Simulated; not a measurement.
1T (CdI2-type) SnS₂, treated with r²SCAN0 (PAW).

Run with plane-wave cutoff 520 eV, 9×9×4 k mesh (along the axes of the cell as run), Fermi–Dirac smearing 0.01 eV, scalar-relativistic PAW data made under PBE.

Cell (measured lattice):

```xyz
3
Lattice="3.6456 0.0000 0.0000 -1.8228 3.1572 0.0000 0.0000 0.0000 5.8934" Properties=species:S:1:pos:R:3 pbc="T T T"
Sn     0.0000     0.0000     0.0000
S      0.0000     2.1048     1.4739
S      1.8228     1.0524     4.4195
```

Q: What does this level give for the band gap, smallest direct gap on the k points sampled and direct gap at Γ?

A: 
* **band gap**: 3.14 eV
* **smallest direct gap on the k points sampled**: 3.64 eV
* **direct gap at Γ**: 3.87 eV

Measured, for comparison: band gap 2.18 eV (temperature not stated, not corrected to a static lattice, indirect; as tabulated in Gonzalez and Oleynik (2016), arXiv:1609.04381).

Note: cell and atoms aren't relaxed at this level (largest force component 0.48 eV/Å, pressure -1.0 GPa).

Spin–orbit coupling is not included.

Static lattice: no zero-point or thermal effects.

The program is a first-principles code.
